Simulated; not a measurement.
# AlNH (doublet): trial inputs and their diagnosis at scale of all distances = 1.108

3 inputs are run for AlNH (doublet) as typed; the log has to tell whether the result can be used and what must change.

The runs use an electronic-structure code, Gaussian basis; the settings change from run to run.

16 further runs of the same task are left out: 1 for a known fault of the program, 11 that didn't finish, 4 set aside as unsound or not needed.

### 1 What is computed

The geometry derives from a PBE0/def2-TZVP stationary point (not a proven minimum). All distances are scaled together.

3 atoms, charge 0, spin multiplicity 2.

Atoms are counted from 1 here; the program's logs count them from 0.

Bond lengths: Al1–N2 1.920 Å, Al1–H3 1.751 Å. Angles: N2–Al1–H3 180.0°.

### 2 Try 1

File in.yaml:

```yaml
crystal:
  periodic: [false, false, false]
  atoms:
    - {symbol: Al, position_ang: [0.000000, 0.000000, 0.056323]}
    - {symbol: N, position_ang: [0.000000, 0.000000, -1.863391]}
    - {symbol: H, position_ang: [0.000000, 0.000000, 1.807068]}
basis:
  gaussian: {orbitals: 6-31G}
magnetization: {spin_polarized: false, initial_magnetization: 1}
correlation: {method: ccsd_t, frozen_orbitals: {Al: 0}}
accuracy: high
```

Command:

```
$ dft run in.yaml --threads 1 --pin off --events-out ev --progress --plain --max-ram 2393MiB
```

Log:

```text
Functional definition: HF
  name "HF"
  cite "Fock, Z. Phys. 61, 126 (1930) doi:10.1007/BF01340294"
  parent pbe
  exchange = exact_x
  correlation = 0
Error: "frozen_orbitals" has no count for N
```

It took 0.03 s on 1 thread of Arm Neoverse V1, shared host.

Diagnosis: The run was refused. The frozen-orbital counts are incomplete or too large. To mend it, leave frozen_orbitals out, or give each element a count that its core has.

### 3 Try 2

File in.yaml:

```yaml
crystal:
  periodic: [false, false, false]
  atoms:
    - {symbol: Al, position_ang: [0.000000, 0.000000, 0.056323]}
    - {symbol: N, position_ang: [0.000000, 0.000000, -1.863391]}
    - {symbol: H, position_ang: [0.000000, 0.000000, 1.807068]}
basis:
  gaussian: {orbitals: 6-31G}
magnetization: {spin_polarized: false, initial_magnetization: 1}
correlation: {active_space: {window: {electrons: 3, orbitals: 3}, places: [1, 2]}}
```

The command is unchanged.

Log:

```text
Error: invalid value for `correlation.active_space`: name one of window, places and ras
```

Wall time 0.03 s (1 thread of Arm Neoverse V1, shared host).

What is wrong: The run was refused. The active space is defined twice. Cure: keep one definition.

### 4 Try 3

File in.yaml:

```yaml
crystal:
  periodic: [false, false, false]
  atoms:
    - {symbol: Al, position_ang: [0.050000, 0.000000, -1.863391]}
    - {symbol: N, position_ang: [0.000000, 0.000000, -1.863391]}
    - {symbol: H, position_ang: [0.000000, 0.000000, 1.807068]}
basis:
  gaussian: {orbitals: def2-SVPD}
magnetization: {spin_polarized: false, initial_magnetization: 1}
hamiltonian: {pseudopotentials: {relativity: none}}
correlation: {method: ccsd, electrons: outside_noble_gas, diis_vectors: 4}
```

Launched as before.

Log:

```text
Functional definition: HF
  name "HF"
  cite "Fock, Z. Phys. 61, 126 (1930) doi:10.1007/BF01340294"
  parent pbe
  exchange = exact_x
  correlation = 0
487 factors; integrals over basis functions are off by at most 5.1e-4 eV
mean field evaluation 1: about 11357.9464 eV, gradient 1.3e2 eV
mean field evaluation 2: about 11355.7406 eV, gradient 1.4e2 eV
mean field evaluation 4: about 11350.3179 eV, gradient 1.5e1 eV
mean field evaluation 8: about 11348.4481 eV, gradient 8.8e-1 eV
mean field evaluation 16: about 11348.4174 eV, gradient 2.1e-6 eV
mean field evaluation 32: about 11350.1367 eV, gradient 1.2e1 eV
mean field evaluation 64: about 11348.4174 eV, gradient 1.0e-5 eV
mean field evaluation 96: about 11349.5353 eV, gradient 5.5e-3 eV
mean field evaluation 128: about 11352.2093 eV, gradient 4.9e0 eV
mean field evaluation 160: about 11350.6407 eV, gradient 9.6e0 eV
mean field evaluation 192: about 11348.4501 eV, gradient 9.0e-1 eV
mean field evaluation 224: about 11349.2122 eV, gradient 9.7e-1 eV
mean field evaluation 256: about 11349.5354 eV, gradient 6.7e-3 eV
mean field evaluation 288: about 11349.6827 eV, gradient 1.7e0 eV
mean field evaluation 320: about 11352.8090 eV, gradient 5.1e0 eV
mean field evaluation 352: about 11351.1360 eV, gradient 4.0e0 eV
mean field evaluation 384: about 11350.6388 eV, gradient 2.7e0 eV
mean field evaluation 416: about 11351.9263 eV, gradient 1.0e1 eV
mean field evaluation 448: about 11352.7475 eV, gradient 4.2e0 eV
mean field evaluation 480: about 11349.2419 eV, gradient 5.4e0 eV
mean field evaluation 512: about 11349.2240 eV, gradient 1.7e-1 eV
mean field evaluation 544: about 11349.7655 eV, gradient 3.4e0 eV
mean field evaluation 576: about 11353.3701 eV, gradient 1.5e1 eV
a density is far from that of the atoms, so the factors are made again for it
517 factors; integrals over basis functions are off by at most 5.1e-4 eV
mean field evaluation 608: about 11348.4039 eV, gradient 2.0e-5 eV
mean field evaluation 640: about 11352.9325 eV, gradient 1.4e1 eV
mean field evaluation 672: about 11348.4159 eV, gradient 1.9e-2 eV
mean field evaluation 704: about 11356.2771 eV, gradient 2.0e1 eV
mean field evaluation 736: about 11359.5617 eV, gradient 1.4e2 eV
mean field evaluation 768: about 11355.4572 eV, gradient 2.0e1 eV
mean field evaluation 800: about 11350.3439 eV, gradient 7.6e0 eV
mean field evaluation 832: about 11349.5339 eV, gradient 2.5e-2 eV
mean field evaluation 864: about 11351.8740 eV, gradient 8.1e0 eV
mean field evaluation 896: about 11351.7295 eV, gradient 7.3e-3 eV
mean field evaluation 928: about 11349.6393 eV, gradient 1.0e0 eV
mean field evaluation 960: about 11351.0771 eV, gradient 7.5e0 eV
mean field evaluation 992: about 11349.5339 eV, gradient 1.9e-2 eV
mean field evaluation 1024: about 11349.8703 eV, gradient 3.0e0 eV
mean field evaluation 1056: about 11348.4159 eV, gradient 8.3e-3 eV
mean field evaluation 1088: about 11349.2004 eV, gradient 5.2e-1 eV
mean field evaluation 1120: about 11349.8730 eV, gradient 4.9e0 eV
mean field evaluation 1152: about 11359.7958 eV, gradient 3.7e0 eV
mean field evaluation 1184: about 11351.7295 eV, gradient 9.5e-4 eV
mean field 11348.40392667 eV, 417.0461520806 hartree, gradient 1.7e-6 eV, S^2 0.750000; 14 other end points of the search recorded, 0 dependent functions left out
mean field evaluation 1216: about 11348.0341 eV, gradient 1.7e0 eV
mean field evaluation 1248: about 11348.0275 eV, gradient 8.6e-1 eV
mean field evaluation 1280: about 11348.4166 eV, gradient 4.8e-3 eV
mean field evaluation 1312: about 11352.2700 eV, gradient 1.3e1 eV
mean field evaluation 1344: about 11347.9541 eV, gradient 4.5e0 eV
mean field evaluation 1376: about 11347.9277 eV, gradient 6.9e-2 eV
mean field evaluation 1408: about 11348.9765 eV, gradient 6.7e0 eV
mean field evaluation 1440: about 11351.3987 eV, gradient 4.4e0 eV
determinant 11348.40392667 eV, 417.0461520806 hartree, with singles and doubles 11346.46391653 eV, 416.9748580230 hartree
determinant 11348.41592042 eV, 417.0465928427 hartree, with singles and doubles 11346.17314322 eV, 416.9641723010 hartree
determinant 11348.77929232 eV, 417.0599465137 hartree, with singles and doubles 11346.21290148 eV, 416.9656333902 hartree
determinant 11349.22209487 eV, 417.0762192074 hartree, with singles and doubles 11346.82217823 eV, 416.9880238977 hartree
determinant 11349.53391033 eV, 417.0876782143 hartree, with singles and doubles 11347.14562788 eV, 416.9999104529 hartree
determinant 11349.74917420 eV, 417.0955890157 hartree, with singles and doubles 11347.18127739 eV, 417.0012205483 hartree
determinant 11351.72950763 eV, 417.1683649267 hartree, with singles and doubles 11349.30549115 eV, 417.0792839642 hartree
determinant 11348.40392667 eV, 417.0461520806 hartree, with singles and doubles 11346.43022977 eV, 416.9736200574 hartree
determinant 11348.41592042 eV, 417.0465928427 hartree, with singles and doubles 11346.17483514 eV, 416.9642344780 hartree
determinant 11348.77929232 eV, 417.0599465137 hartree, with singles and doubles 11346.23310237 eV, 416.9663757590 hartree
determinant 11348.40392667 eV, 417.0461520806 hartree, with singles and doubles 11346.40651856 eV, 416.9727486865 hartree
determinant 11348.41592042 eV, 417.0465928427 hartree, with singles and doubles 11346.16652541 eV, 416.9639291008 hartree
determinant 11348.77929232 eV, 417.0599465137 hartree, with singles and doubles 11346.21765569 eV, 416.9658081040 hartree
mean field evaluation 1472: about 11348.4159 eV, gradient 1.1e-5 eV
determinant 11349.11372929 eV, 417.0722368457 hartree, with singles and doubles 11346.24550691 eV, 416.9668316175 hartree
determinant 11349.11372929 eV, 417.0722368457 hartree, with singles and doubles 11346.23984522 eV, 416.9666235542 hartree
unrestricted determinant 11347.92700580 eV, 417.0286255620 hartree, S^2 1.3324
6 core orbitals not correlated: weight in the atoms' cores, before any rotation towards them, 0.574 or more for the frozen orbitals, at most 0.178 for the correlated occupied ones
reference 11348.41592042 eV, 417.0465928427 hartree; 5, 4 occupied and 41, 42 virtual orbitals, 517 factors
second order -1.70564107 eV of doubles, -0.00313016 eV of singles
cycle   1  -2.24939587 eV  change   -8.6e-7 eV  update   4.7e-6
Total energy: 11346.16652455 eV, 416.9639290693 hartree
```

It took 18 s on 1 thread of Arm Neoverse V1, shared host.

Diagnosis: The run converged, which proves nothing about the input. One atom lies on top of another. The shortest distance is 0.05 Å, against 1.75 Å in the geometry of step 1. Its energy belongs to another geometry. To mend it, restore its position.

### 5 Summary

| try | level | ended | cause | time |
| --- | --- | --- | --- | --- |
| 1 | CCSD(T) on ROHF/6-31G | refused | the frozen-orbital counts are incomplete or too large | 0.03 s |
| 2 | CASSCF(3,3)/6-31G | refused | the active space is defined twice | 0.03 s |
| 3 | CCSD on ROHF/def2-SVPD | converged | one atom lies on top of another | 18 s |

2 refused, 1 converged. The input that converges on a wrong geometry or spin is the dangerous one: no error points at it, so geometry and ⟨S²⟩ have to be checked.
